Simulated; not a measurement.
**H2S5: single points with varied inputs**

How do the results and run time of H2S5 respond when the settings are drawn wide?

The runs use an electronic-structure code, Gaussian basis; the settings change from run to run.

### 1 The geometry

An earlier PBE-D4/def2-SVP relaxation fixed the geometry.

7 atoms, charge 0, spin multiplicity 1.

Atoms are counted from 1 here; the program's logs count them from 0.

Bond lengths: S1–S2 2.097 Å, S1–H6 1.369 Å, S2–S3 2.099 Å, S3–S4 2.099 Å, S4–S5 2.092 Å, S5–H7 1.368 Å. Angles: S2–S1–H6 98.0°, S1–S2–S3 107.6°, S2–S3–S4 106.9°, S3–S4–S5 107.1°, S4–S5–H7 97.2°.

### 2 revPBE0/def2-TZVP

This run has finite nuclei, D4 dispersion, the search for lower states set to off.

The input, in.yaml:

```yaml
crystal:
  periodic: [false, false, false]
  atoms:
    - {symbol: S, position_ang: [-1.259724, 1.250870, -1.154074]}
    - {symbol: S, position_ang: [-1.613614, 0.621266, 0.814271]}
    - {symbol: S, position_ang: [0.251376, 0.354054, 1.738481]}
    - {symbol: S, position_ang: [0.870765, -1.604710, 1.309072]}
    - {symbol: S, position_ang: [1.959162, -1.526624, -0.475929]}
    - {symbol: H, position_ang: [-1.109298, 2.587967, -0.901984]}
    - {symbol: H, position_ang: [0.901334, -1.682834, -1.329827]}
basis:
  gaussian: {orbitals: def2-TZVP, nuclear_model: gaussian}
hamiltonian: {xc: {name: revPBE0}, dispersion: d4}
scf: {lower_state_search: off}
```

Launch:

```console
$ dft run in.yaml --threads 4 --pin off --events-out ev --progress --plain --max-ram 3916MiB
```

What it wrote:

```text
Functional definition: revPBE0
  name "revPBE0"
  cite "Zhang & Yang, Phys. Rev. Lett. 80, 890 (1998) doi:10.1103/PhysRevLett.80.890"
  cite "Adamo & Barone, J. Chem. Phys. 110, 6158 (1999) doi:10.1063/1.478522"
  cite "Perdew, Burke & Ernzerhof, Phys. Rev. Lett. 77, 3865 (1996) doi:10.1103/PhysRevLett.77.3865"
  parameter a = 0.25
  parameter kappa = 1.245
  parameter beta = 0.06672455060314922
  exchange = (1 - a)*pbe_x(kappa = kappa, mu = beta*pi^2/3) + a*exact_x
  correlation = pbe_c(beta = beta)
these checks for a lower state are left out or cut short: stability, starts, cluster_reference, orbital_swaps, neighbouring_geometries, increment
1443 factors; their error is unknown
mean field evaluation 1: about -54202.5548 eV, gradient 1.2e1 eV
mean field evaluation 2: about -54202.6375 eV, gradient 1.1e1 eV
mean field evaluation 4: about -54202.9486 eV, gradient 1.0e0 eV
mean field evaluation 8: about -54202.9553 eV, gradient 3.3e-2 eV
mean field evaluation 16: about -54203.0716 eV, gradient 7.5e-5 eV
mean field -54203.07160964 eV, -1991.9261414929 hartree, gradient 3.2e-6 eV, S^2 0.000000; 0 other end points of the search recorded, 0 dependent functions left out
reference -54203.07164490 eV, -1991.9261427887 hartree; 41, 41 occupied and 156, 156 virtual orbitals, 1443 factors
Total energy: -54203.79415737 eV, -1991.9526946321 hartree
Checks for a lower state left out: stability, starts, cluster_reference, orbital_swaps, neighbouring_geometries, increment
```

Run time: 1.9 s. Hardware: 4 threads of Arm Neoverse V2, shared host.

### 3 PBE0-DH/6-31++G**

in.yaml, as its differences from that of step 2:

```diff
@@ -11,4 +11,3 @@
 basis:
-  gaussian: {orbitals: def2-TZVP, nuclear_model: gaussian}
-hamiltonian: {xc: {name: revPBE0}, dispersion: d4}
-scf: {lower_state_search: off}
+  gaussian: {orbitals: "6-31++G**"}
+hamiltonian: {xc: {name: PBE0-DH}}
```

Launched as before.

What it wrote (excerpt; [...] marks lines left out):

```text
Functional definition: PBE0-DH
  name "PBE0-DH"
  cite "Brémond & Adamo, J. Chem. Phys. 135, 024106 (2011) doi:10.1063/1.3604569"
  cite "Perdew, Burke & Ernzerhof, Phys. Rev. Lett. 77, 3865 (1996) doi:10.1103/PhysRevLett.77.3865"
[...]
1078 factors; integrals over basis functions are off by at most 8.3e-4 eV
[...]
mean field -54181.94629415 eV, -1991.1498004678 hartree, gradient 2.4e-6 eV, S^2 0.000000; 0 other end points of the search recorded, 0 dependent functions left out
25 core orbitals not correlated: weight in the atoms' cores, before any rotation towards them, 1.000 or more for the frozen orbitals, at most 0.000 for the correlated occupied ones
reference -54181.94633294 eV, -1991.1498018933 hartree; 16, 16 occupied and 86, 86 virtual orbitals, 1078 factors
second order -21.76334326 eV of doubles, -0.00000000 eV of singles
Total energy: -54184.66675085 eV, -1991.2497754074 hartree
```

Run time: 3 s. Hardware: 4 threads of Arm Neoverse V2, shared host.

### 4 HSE06/STO-3G

Set apart from the defaults: charge +1, multiplicity 2, atoms shaken by 0.03 Å, D4 dispersion, the search for lower states set to off.

The input, in.yaml:

```yaml
crystal:
  periodic: [false, false, false]
  atoms:
    - {symbol: S, position_ang: [-1.215412, 1.273280, -1.157192]}
    - {symbol: S, position_ang: [-1.607123, 0.640985, 0.844988]}
    - {symbol: S, position_ang: [0.220486, 0.337554, 1.678434]}
    - {symbol: S, position_ang: [0.892586, -1.585212, 1.284111]}
    - {symbol: S, position_ang: [1.920522, -1.553778, -0.423584]}
    - {symbol: H, position_ang: [-1.143763, 2.598070, -0.841577]}
    - {symbol: H, position_ang: [0.888288, -1.736334, -1.327166]}
basis:
  gaussian: {orbitals: STO-3G}
total_charge: 1
magnetization: {spin_polarized: true, initial_magnetization: 1}
hamiltonian: {xc: {name: HSE06}, dispersion: d4}
scf: {lower_state_search: off}
```

Launched as before.

What it wrote (excerpt; [...] marks lines left out):

```text
Functional definition: HSE06
  name "HSE06"
  cite "Heyd, Scuseria & Ernzerhof, J. Chem. Phys. 118, 8207 (2003) doi:10.1063/1.1564060"
  cite "Krukau, Vydrov, Izmaylov & Scuseria, J. Chem. Phys. 125, 224106 (2006) doi:10.1063/1.2404663"
  cite "Heyd & Scuseria, J. Chem. Phys. 120, 7274 (2004) doi:10.1063/1.1668634"
  cite "Ernzerhof & Perdew, J. Chem. Phys. 109, 3313 (1998) doi:10.1063/1.476928"
  cite "Perdew, Burke & Ernzerhof, Phys. Rev. Lett. 77, 3865 (1996) doi:10.1103/PhysRevLett.77.3865"
  parent pbe
[...]
  # The whole range is PBE's own exchange, as in plane waves. The composition of these papers is wPBEh.
[...]
514 factors; integrals over basis functions are off by at most 1.7e-5 eV
73 factors; integrals over basis functions are off by at most 2.0e-7 eV
[...]
mean field -53584.95222601 eV, -1969.2106731206 hartree, gradient 6.4e-6 eV, S^2 0.754988; 0 other end points of the search recorded, 0 dependent functions left out
reference -53584.95224460 eV, -1969.2106738040 hartree; 41, 40 occupied and 6, 7 virtual orbitals, 514 factors
Total energy: -53585.20301848 eV, -1969.2198895741 hartree
Checks for a lower state left out: stability, starts, cluster_reference, orbital_swaps, neighbouring_geometries, increment
```

It took 0.75 s on 4 threads of Arm Neoverse V2, shared host.

⟨S²⟩ 0.755.

### 5 PBE-QIDH/def2-mTZVPP

Set apart from the defaults: atoms shaken by 0.15 Å.

The input, in.yaml:

```yaml
crystal:
  periodic: [false, false, false]
  atoms:
    - {symbol: S, position_ang: [-1.239936, 1.259469, -1.240037]}
    - {symbol: S, position_ang: [-1.537182, 0.602873, 0.606574]}
    - {symbol: S, position_ang: [0.258029, 0.400716, 1.476855]}
    - {symbol: S, position_ang: [1.038549, -1.391595, 1.254541]}
    - {symbol: S, position_ang: [1.709692, -1.787504, -0.328339]}
    - {symbol: H, position_ang: [-1.340502, 2.704540, -0.796453]}
    - {symbol: H, position_ang: [1.163444, -1.526990, -1.402082]}
basis:
  gaussian: {orbitals: def2-mTZVPP}
hamiltonian: {xc: {name: PBE-QIDH}}
scf: {omitted_lower_state_checks: [starts]}
output: {forces: true}
```

The command is unchanged.

What it wrote (excerpt; [...] marks lines left out):

```text
Functional definition: PBE-QIDH
  name "PBE-QIDH"
  cite "Brémond, Sancho-García, Pérez-Jiménez & Adamo, J. Chem. Phys. 141, 031101 (2014) doi:10.1063/1.4890314"
  cite "Perdew, Burke & Ernzerhof, Phys. Rev. Lett. 77, 3865 (1996) doi:10.1103/PhysRevLett.77.3865"
[...]
1306 factors; integrals over basis functions are off by at most 8.6e-4 eV
[...]
mean field -54168.28163476 eV, -1990.6476334975 hartree, gradient 6.9e-6 eV, S^2 0.000000; 0 other end points of the search recorded, 0 dependent functions left out
25 core orbitals not correlated: weight in the atoms' cores, before any rotation towards them, 1.000 or more for the frozen orbitals, at most 0.000 for the correlated occupied ones
reference -54168.28164520 eV, -1990.6476338809 hartree; 16, 16 occupied and 104, 104 virtual orbitals, 1306 factors
second order -23.07130304 eV of doubles, -0.00000000 eV of singles
[...]
Total energy: -54175.97207954 eV, -1990.9302521304 hartree
Atom 0 at    -1.239936     1.259469    -1.240037 Å, force    -0.044556     3.829952    -0.339865 eV/Å
Atom 1 at    -1.537182     0.602873     0.606574 Å, force    -1.545536    -1.451086     1.144064 eV/Å
Atom 2 at     0.258029     0.400716     1.476855 Å, force     1.118293     2.881795     0.888787 eV/Å
Atom 3 at     1.038549    -1.391595     1.254541 Å, force    -5.154313    -0.276831     8.931668 eV/Å
Atom 4 at     1.709692    -1.787504    -0.328339 Å, force     8.536437    -3.174370    -6.406782 eV/Å
Atom 5 at    -1.340502     2.704540    -0.796453 Å, force     0.355794    -2.762943    -1.393390 eV/Å
Atom 6 at     1.163444    -1.526990    -1.402082 Å, force    -3.266118     0.953482    -2.824481 eV/Å
Dipole moment:    -0.109845     0.237376    -0.291743 e Å
Checks for a lower state left out: starts
```

Run time: 8 s. Hardware: 4 threads of Arm Neoverse V2, shared host.

Largest force 11.135 eV/Å, dipole 1.88 D.

### 6 All runs side by side

```
               level  charge  multiplicity  geometry  functions  energy (eV)    time
   revPBE0/def2-TZVP       0             1   relaxed        197   -54203.794   1.9 s
   PBE0-DH/6-31++G**       0             1   relaxed        127   -54184.667     3 s
        HSE06/STO-3G       1             2    shaken         47   -53585.203  0.75 s
PBE-QIDH/def2-mTZVPP       0             1    shaken        145   -54175.972     8 s
```

### 7 Summary of results

| quantity | value |
| --- | --- |
| runs | 4 |
| quickest | HSE06/STO-3G, 0.75 s |
| slowest | PBE-QIDH/def2-mTZVPP, 8 s |
| spread of total energies, same state and geometry | 19.1 eV |

**Reading.** Run time spans a factor of 11, from HSE06/STO-3G to PBE-QIDH/def2-mTZVPP. The jobs differ in tasks and options as well as level. 
